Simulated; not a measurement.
## Computed properties of BeTe

BeTe:
```xyz
2
Lattice="0.0000 2.8286 2.8286 2.8286 0.0000 2.8286 2.8286 2.8286 0.0000" Properties=species:S:1:pos:R:3 pbc="T T T"
Be     4.2429     4.2429     4.2429
Te     2.8286     2.8286     2.8286
```

Space group F-43m (No. 216), zinc blende; conventional cell a = b = c = 5.6572 Å, α = β = γ = 90.00°.

Method: plane-wave PAW r²SCAN. Geometry: relaxed at this level of theory. Other levels are named where they apply.

Cell and energy:

- Volume per atom = 22.63 Å³
- Density = 5.01 g/cm³
- Formation energy from the elements (no fitted shifts) = -45 kJ/mol-atom

Electronic structure:

- Band gap: 2.38 eV (indirect)
- Valence-band maximum: at Γ
- Conduction-band minimum: at X (3 equivalent valleys)
- Smallest direct gap on the standard path: 4.04 eV
- Electron effective mass: 0.25, 0.25, 2.1 mₑ (principal values)
- Hole effective mass, band 1 of 3 at the edge: 0.35 along [100], 2.6 along [110], 0.82 along [111] (mₑ)
- Hole effective mass, band 2 of 3 at the edge: 0.35 along [100], 0.35 along [110], 0.82 along [111] (mₑ)
- Hole effective mass, band 3 of 3 at the edge: 0.21 along [100], 0.14 along [110], 0.12 along [111] (mₑ)

Mechanics:

- Bulk modulus (Birch–Murnaghan fit) = 59.3 GPa
- Pressure derivative B′ = 3.9
- Elastic constants (relaxed ions, GPa) = C11 = 101, C12 = 38.3, C44 = 52.3
- Mechanical stability = stable (all eigenvalues of C positive)
- Hill bulk and shear moduli = 59.3 and 42.7 GPa
- Young's modulus = 103 GPa
- Poisson's ratio = 0.21
- Debye temperature from the elastic constants = 340 K
- Piezoelectric stress constants (proper, relaxed ions, C/m²) = e14 = e25 = e36 = 0.25

Measured values beside these (the calculation is for a static lattice, so differences also hold thermal and zero-point effects unless the basis says static lattice):

```tsv
quantity	measured	r²SCAN	basis and source
gap (eV)	2.80	2.38 (no spin–orbit coupling)	temperature not stated; as given in arXiv:1807.05623
a (Å)	5.626	5.657	temperature not stated; as given in Fabio Bernardini, Maria Peressi, Vincenzo Fiorentini, Physical review. B, Condensed matter (2000), arXiv:cond-mat/0007180
B₀ (GPa)	67.0	59.3	room temperature; as given in arXiv:2303.01780
```

The cell was relaxed with r²SCAN under the symmetry of its start. The volume moved by 29 % from the start of the relaxation. Signs of piezoelectric constants follow the polarity of the cell as given. The references are the lowest solids computed at this level, not always the standard phases. Scalar-relativistic: spin–orbit coupling is off unless named, which matters more the heavier the elements.

Potentials: the later of the program's two PAW sets.
